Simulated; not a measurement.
# C₃H₅NO: one molecule under many settings

How do the results and run time of C₃H₅NO respond when the settings are drawn wide?

The runs use an electronic-structure code, Gaussian basis; the settings change from run to run.

### 1 The molecule

The structure was relaxed beforehand with PBE0-D4 in a triple-zeta def2 set.

SMILES `C1=NCOC1`, 10 atoms, charge 0, spin multiplicity 1.

Atoms are counted from 1 here; the program's logs count them from 0.

Bond lengths: C1–N2 1.263 Å, C1–C5 1.496 Å, C1–H6 1.087 Å, N2–C3 1.439 Å, C3–O4 1.423 Å, C3–H7 1.097 Å, C3–H8 1.097 Å, O4–C5 1.407 Å, C5–H9 1.099 Å, C5–H10 1.099 Å. Angles: N2–C1–C5 113.7°, N2–C1–H6 122.1°, C5–C1–H6 124.2°, C1–N2–C3 107.2°, N2–C3–O4 108.5°, N2–C3–H7 109.9°, N2–C3–H8 109.8°, O4–C3–H7 110.0°, O4–C3–H8 110.0°, H7–C3–H8 108.6°, C3–O4–C5 107.9°, C1–C5–O4 102.7°, C1–C5–H9 112.1°, C1–C5–H10 112.0°, O4–C5–H9 111.2°, O4–C5–H10 111.2°, H9–C5–H10 107.7°.

Coordinates:

```
C    -0.9137    0.5432    0.3220
N    -0.9506   -0.6931    0.5770
C     0.2870   -1.2604    0.1120
O     1.0749   -0.2212   -0.4577
C     0.3508    0.9804   -0.3483
H    -1.7339    1.2098    0.5750
H     0.0838   -2.0321   -0.6404
H     0.8230   -1.7213    0.9508
H     0.1626    1.4217   -1.3371
H     0.8990    1.7220    0.2497
```

### 2 SVWN5/6-31G*

Options: charge -1, multiplicity 2, a point charge of -1.00 e beside it.

in.yaml reads:

```yaml
crystal:
  periodic: [false, false, false]
  atoms:
    - {symbol: C, position_ang: [-0.913663, 0.543156, 0.322014]}
    - {symbol: N, position_ang: [-0.950642, -0.693122, 0.577011]}
    - {symbol: C, position_ang: [0.286989, -1.260428, 0.112046]}
    - {symbol: O, position_ang: [1.074894, -0.221155, -0.457735]}
    - {symbol: C, position_ang: [0.350837, 0.980354, -0.348333]}
    - {symbol: H, position_ang: [-1.733903, 1.209828, 0.574961]}
    - {symbol: H, position_ang: [0.083823, -2.032084, -0.640395]}
    - {symbol: H, position_ang: [0.823037, -1.721256, 0.950776]}
    - {symbol: H, position_ang: [0.162614, 1.421734, -1.337057]}
    - {symbol: H, position_ang: [0.899014, 1.721970, 0.249711]}
basis:
  gaussian: {orbitals: "6-31G*", point_charges: [{charge: -1.00, position_ang: [3.916, -0.094, -0.634]}]}
total_charge: -1
magnetization: {spin_polarized: true, initial_magnetization: 1}
hamiltonian: {xc: {name: SVWN5}}
```

Started as:

```
> dft run in.yaml --threads 2 --pin off --events-out ev --progress --plain --max-ram 4352MiB
```

The log of the run:

```text
Functional definition: SVWN5
  name "SVWN5"
  cite "Dirac, Proc. Camb. Phil. Soc. 26, 376 (1930) doi:10.1017/S0305004100016108"
  cite "Slater, Phys. Rev. 81, 385 (1951) doi:10.1103/PhysRev.81.385"
  cite "Vosko, Wilk & Nusair, Can. J. Phys. 58, 1200 (1980) doi:10.1139/p80-159"
  exchange = slater_x
  correlation = vwn5_c
1028 factors; their error is unknown
mean field evaluation 1: about -6661.3363 eV, gradient 3.4e1 eV
mean field evaluation 2: about -6634.3357 eV, gradient 7.9e1 eV
mean field evaluation 4: about -6666.5751 eV, gradient 6.2e0 eV
mean field evaluation 8: about -6666.7540 eV, gradient 1.2e-1 eV
mean field evaluation 16: about -6666.6787 eV, gradient 4.5e-4 eV
mean field -6666.67867288 eV, -244.9959223912 hartree, gradient 1.5e-5 eV, S^2 0.751420; 1 other end points of the search recorded, 0 dependent functions left out
reference -6666.67869991 eV, -244.9959233846 hartree; 20, 19 occupied and 65, 66 virtual orbitals, 1028 factors
Total energy: -6666.67869991 eV, -244.9959233846 hartree
```

Wall time 0.9 s (2 threads of AMD EPYC 7B13, shared host).

⟨S²⟩ 0.751.

### 3 B3LYP5/def2-TZVPP

Set apart from the defaults: atoms shaken by 0.08 Å.

in.yaml reads:

```yaml
crystal:
  periodic: [false, false, false]
  atoms:
    - {symbol: C, position_ang: [-0.832209, 0.669346, 0.308703]}
    - {symbol: N, position_ang: [-0.954667, -0.697946, 0.705428]}
    - {symbol: C, position_ang: [0.448612, -1.183517, 0.026639]}
    - {symbol: O, position_ang: [1.098174, -0.200669, -0.407422]}
    - {symbol: C, position_ang: [0.389395, 0.872954, -0.229822]}
    - {symbol: H, position_ang: [-1.763214, 1.258696, 0.502528]}
    - {symbol: H, position_ang: [0.140290, -1.973895, -0.698682]}
    - {symbol: H, position_ang: [0.719264, -1.765356, 1.001395]}
    - {symbol: H, position_ang: [0.278904, 1.460105, -1.404940]}
    - {symbol: H, position_ang: [0.840210, 1.488654, 0.165073]}
basis:
  gaussian: {orbitals: def2-TZVPP}
hamiltonian: {xc: {name: B3LYP5}}
output: {forces: true}
```

The command is unchanged.

The log of the run, shortened:

```text
Functional definition: B3LYP5
  name "B3LYP5"
  cite "Stephens, Devlin, Chabalowski & Frisch, J. Phys. Chem. 98, 11623 (1994) doi:10.1021/j100096a001"
  cite "Becke, Phys. Rev. A 38, 3098 (1988) doi:10.1103/PhysRevA.38.3098"
  cite "Lee, Yang & Parr, Phys. Rev. B 37, 785 (1988) doi:10.1103/PhysRevB.37.785"
  cite "Vosko, Wilk & Nusair, Can. J. Phys. 58, 1200 (1980) doi:10.1139/p80-159"
[...]
1141 factors; their error is unknown
[...]
mean field -6722.76123751 eV, -247.0569186274 hartree, gradient 2.3e-5 eV, S^2 0.000000; 0 other end points of the search recorded, 0 dependent functions left out
[...]
reference -6722.76148095 eV, -247.0569275737 hartree; 19, 19 occupied and 206, 206 virtual orbitals, 1141 factors
Total energy: -6722.76148095 eV, -247.0569275737 hartree
Atom 0 at    -0.832209     0.669346     0.308703 Å, force    -6.438822    -7.586564     4.318588 eV/Å
Atom 1 at    -0.954667    -0.697946     0.705428 Å, force     2.108223     5.490937    -3.740120 eV/Å
Atom 2 at     0.448612    -1.183517     0.026639 Å, force    -6.041249    -8.018228     5.375685 eV/Å
Atom 3 at     1.098174    -0.200669    -0.407422 Å, force     4.808640     0.268698    -1.638875 eV/Å
Atom 4 at     0.389395     0.872954    -0.229822 Å, force    -5.664559    -1.792248   -12.125478 eV/Å
Atom 5 at    -1.763214     1.258696     0.502528 Å, force     1.573053     0.046650    -0.244433 eV/Å
Atom 6 at     0.140290    -1.973895    -0.698682 Å, force     0.351784     0.510206     0.053147 eV/Å
Atom 7 at     0.719264    -1.765356     1.001395 Å, force     1.134405     0.852616    -1.628258 eV/Å
Atom 8 at     0.278904     1.460105    -1.404940 Å, force    -0.103455    -1.134854     2.409243 eV/Å
Atom 9 at     0.840210     1.488654     0.165073 Å, force     8.271980    11.362788     7.220501 eV/Å
Dipole moment:     0.099262     0.378578    -0.098702 e Å
```

Run time: 4.4 s. Hardware: 2 threads of AMD EPYC 7B13, shared host; peak memory 0.54 GiB.

Largest force 15.801 eV/Å, dipole 1.94 D.

### 4 HF/aug-cc-pVTZ

Set apart from the defaults: atoms shaken by 0.08 Å, density fitting with def2-universal-jkfit.

in.yaml reads:

```yaml
crystal:
  periodic: [false, false, false]
  atoms:
    - {symbol: C, position_ang: [-0.891705, 0.573260, 0.428331]}
    - {symbol: N, position_ang: [-1.021748, -0.655665, 0.606383]}
    - {symbol: C, position_ang: [0.318848, -1.202765, 0.274144]}
    - {symbol: O, position_ang: [0.992566, -0.181187, -0.399473]}
    - {symbol: C, position_ang: [0.353125, 0.837538, -0.364209]}
    - {symbol: H, position_ang: [-1.687547, 1.188856, 0.519300]}
    - {symbol: H, position_ang: [0.175924, -1.995867, -0.654983]}
    - {symbol: H, position_ang: [0.832796, -1.822479, 1.034428]}
    - {symbol: H, position_ang: [0.148333, 1.416828, -1.369140]}
    - {symbol: H, position_ang: [0.829649, 1.745173, 0.435827]}
basis:
  gaussian: {orbitals: aug-cc-pVTZ, fitting: {mean_field: def2-universal-jkfit}}
hamiltonian: {xc: {name: HF}}
```

Launched as before.

The log of the run:

```text
Functional definition: HF
  name "HF"
  cite "Fock, Z. Phys. 61, 126 (1930) doi:10.1007/BF01340294"
  parent pbe
  exchange = exact_x
  correlation = 0
469 factors; integrals over basis functions are off by at most 1.0e0 eV
mean field evaluation 1: about -6684.6555 eV, gradient 3.8e1 eV
mean field evaluation 2: about -6687.5330 eV, gradient 1.9e1 eV
mean field evaluation 4: about -6688.3093 eV, gradient 1.4e0 eV
mean field evaluation 8: about -6688.3160 eV, gradient 1.0e-5 eV
mean field -6688.31601210 eV, -245.7910799411 hartree, gradient 1.0e-5 eV, S^2 0.000000; 0 other end points of the search recorded, 0 dependent functions left out
reference -6688.31601210 eV, -245.7910799411 hartree; 19, 19 occupied and 326, 326 virtual orbitals, 469 factors
Total energy: -6688.31601210 eV, -245.7910799411 hartree
```

Wall time 2.3 s (2 threads of AMD EPYC 7B13, shared host); peak memory 0.5 GiB.

### 5 PBE/def2-mTZVPP

Set apart from the defaults: atoms shaken by 0.03 Å, density fitting with def2-universal-jkfit.

in.yaml reads:

```yaml
crystal:
  periodic: [false, false, false]
  atoms:
    - {symbol: C, position_ang: [-0.938766, 0.518093, 0.364262]}
    - {symbol: N, position_ang: [-0.938691, -0.700180, 0.593962]}
    - {symbol: C, position_ang: [0.306405, -1.299749, 0.134061]}
    - {symbol: O, position_ang: [1.056519, -0.265837, -0.503266]}
    - {symbol: C, position_ang: [0.324111, 1.009291, -0.346630]}
    - {symbol: H, position_ang: [-1.733801, 1.168048, 0.568376]}
    - {symbol: H, position_ang: [0.061298, -2.057820, -0.580861]}
    - {symbol: H, position_ang: [0.805031, -1.728628, 0.960568]}
    - {symbol: H, position_ang: [0.174200, 1.469604, -1.363203]}
    - {symbol: H, position_ang: [0.916314, 1.725941, 0.265297]}
basis:
  gaussian: {orbitals: def2-mTZVPP, fitting: {mean_field: def2-universal-jkfit}}
hamiltonian: {xc: {name: PBE}}
output: {forces: true}
```

Launched as before.

The log of the run, shortened:

```text
Functional definition: PBE
  name "PBE"
  cite "Perdew, Burke & Ernzerhof, Phys. Rev. Lett. 77, 3865 (1996) doi:10.1103/PhysRevLett.77.3865"
  parent pbe
[...]
469 factors; integrals over basis functions are off by at most 8.8e-1 eV
[...]
mean field -6722.53566813 eV, -247.0486291053 hartree, gradient 4.6e-5 eV, S^2 0.000000; 0 other end points of the search recorded, 0 dependent functions left out
[...]
reference -6722.53569902 eV, -247.0486302405 hartree; 19, 19 occupied and 111, 111 virtual orbitals, 469 factors
Total energy: -6722.53569902 eV, -247.0486302405 hartree
Atom 0 at    -0.938766     0.518093     0.364262 Å, force     1.947421     1.489832    -1.569152 eV/Å
Atom 1 at    -0.938691    -0.700180     0.593962 Å, force    -0.476053    -2.573614     0.930468 eV/Å
Atom 2 at     0.306405    -1.299749     0.134061 Å, force    -1.333596     1.823361    -0.635236 eV/Å
Atom 3 at     1.056519    -0.265837    -0.503266 Å, force     0.274416     1.178962    -0.142073 eV/Å
Atom 4 at     0.324111     1.009291    -0.346630 Å, force     0.465657    -0.943597    -0.220897 eV/Å
Atom 5 at    -1.733801     1.168048     0.568376 Å, force    -1.473088     0.987782     0.559002 eV/Å
Atom 6 at     0.061298    -2.057820    -0.580861 Å, force    -0.167108    -0.901231    -0.770196 eV/Å
Atom 7 at     0.805031    -1.728628     0.960568 Å, force     0.976451    -0.591018     1.322886 eV/Å
Atom 8 at     0.174200     1.469604    -1.363203 Å, force    -0.111090    -0.304523     0.596859 eV/Å
Atom 9 at     0.916314     1.725941     0.265297 Å, force    -0.103010    -0.165953    -0.071661 eV/Å
Dipole moment:    -0.049055     0.299108    -0.013852 e Å
```

It took 1.2 s on 2 threads of AMD EPYC 7B13, shared host.

Largest force 2.911 eV/Å, dipole 1.46 D.

### 6 revPBE0/def2-TZVPP

Options: atoms shaken by 0.08 Å.

in.yaml reads:

```yaml
crystal:
  periodic: [false, false, false]
  atoms:
    - {symbol: C, position_ang: [-1.054992, 0.532859, 0.305542]}
    - {symbol: N, position_ang: [-0.900076, -0.711345, 0.504818]}
    - {symbol: C, position_ang: [0.204288, -1.209516, 0.092115]}
    - {symbol: O, position_ang: [0.963431, -0.282476, -0.547337]}
    - {symbol: C, position_ang: [0.369019, 1.008927, -0.252422]}
    - {symbol: H, position_ang: [-1.810053, 1.038585, 0.481156]}
    - {symbol: H, position_ang: [0.033991, -1.930402, -0.580904]}
    - {symbol: H, position_ang: [0.791475, -1.856124, 0.972711]}
    - {symbol: H, position_ang: [0.227471, 1.362674, -1.378210]}
    - {symbol: H, position_ang: [0.780160, 1.820405, 0.077045]}
basis:
  gaussian: {orbitals: def2-TZVPP}
hamiltonian: {xc: {name: revPBE0}}
output: {forces: true}
```

Launched as before.

The log of the run, shortened:

```text
Functional definition: revPBE0
  name "revPBE0"
  cite "Zhang & Yang, Phys. Rev. Lett. 80, 890 (1998) doi:10.1103/PhysRevLett.80.890"
  cite "Adamo & Barone, J. Chem. Phys. 110, 6158 (1999) doi:10.1063/1.478522"
  cite "Perdew, Burke & Ernzerhof, Phys. Rev. Lett. 77, 3865 (1996) doi:10.1103/PhysRevLett.77.3865"
[...]
1141 factors; their error is unknown
[...]
mean field -6725.13168427 eV, -247.1440309390 hartree, gradient 1.2e-5 eV, S^2 0.000000; 0 other end points of the search recorded, 0 dependent functions left out
[...]
reference -6725.13171985 eV, -247.1440322464 hartree; 19, 19 occupied and 206, 206 virtual orbitals, 1141 factors
Total energy: -6725.13171985 eV, -247.1440322464 hartree
Atom 0 at    -1.054992     0.532859     0.305542 Å, force    10.724813    -5.023472    -2.070759 eV/Å
Atom 1 at    -0.900076    -0.711345     0.504818 Å, force    -7.509707     2.264938     2.744734 eV/Å
Atom 2 at     0.204288    -1.209516     0.092115 Å, force     6.086142    -2.866523     2.650072 eV/Å
Atom 3 at     0.963431    -0.282476    -0.547337 Å, force     2.056163     3.148716     0.708084 eV/Å
Atom 4 at     0.369019     1.008927    -0.252422 Å, force    -5.474077    -4.646568    -6.881277 eV/Å
Atom 5 at    -1.810053     1.038585     0.481156 Å, force    -7.239563     4.822527     1.837054 eV/Å
Atom 6 at     0.033991    -1.930402    -0.580904 Å, force    -0.766229    -3.233086    -2.729395 eV/Å
Atom 7 at     0.791475    -1.856124     0.972711 Å, force    -1.098677     1.709935    -1.485357 eV/Å
Atom 8 at     0.227471     1.362674    -1.378210 Å, force    -0.294113    -0.177027     1.828434 eV/Å
Atom 9 at     0.780160     1.820405     0.077045 Å, force     3.515248     4.000560     3.398411 eV/Å
Dipole moment:    -0.095622     0.352241    -0.001404 e Å
```

Wall time 4.1 s (2 threads of AMD EPYC 7B13, shared host); peak memory 0.54 GiB.

Largest force 12.023 eV/Å, dipole 1.75 D.

(Part 1 of 2 ends here.)
